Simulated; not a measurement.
## NbCd$_{3}$: computed properties

These are results of an electronic-structure code, DFT PBE, scalar-relativistic, plane waves, PAW, not measurements.

Settings: cutoff 420 eV, Γ-centred mesh 10×10×10 on the computed 4-atom cell, Gaussian smearing of 0.10 eV; no spin polarisation.

The structure is relaxed at this level of theory with its symmetry kept. Whether it is the stable form of this composition wasn't checked.

The structure is cubic, space group Pm-3m (No. 221). Conventional cell: a = 4.307 Å, b = 4.307 Å, c = 4.307 Å, α = 90.00°, β = 90.00°, γ = 90.00°. Around Nb (site symmetry m-3m) lie 12 Cd at 3.05 Å. Around Cd (site symmetry 4/mmm) lie 4 Nb at 3.05 Å and 8 Cd at 3.05 Å.

```
Volume per atom                                                   : 19.98 Å³
Formation energy from the elements' standard states (uncorrected) : +0.134 eV/atom
Kohn–Sham band gap                                                : none (metal)
Density of states at the Fermi level                              : 1.73 states/eV per cell
Löwdin character within 0.5 eV of the Fermi level                 : Nb 4d 81 %, unprojected 14 %
Bulk modulus                                                      : 94 GPa
Its pressure derivative                                           : 5.0
Bader charges (e)                                                 : Nb (1 in the cell) 0.69, Cd (3 in the cell) -0.23
```

Run times: 8 of the runs behind this took 4.8 to 66 s of wall time each (median 9.7 s), on one thread of Arm Neoverse V1 or Arm Neoverse V2 (where recorded). For example: PBE single point (5 runs), 8.3 to 44 s each; PBE cell relaxation, 66 s. Each time covers all that its run computed. Some hosts were shared, and the program was a development build.
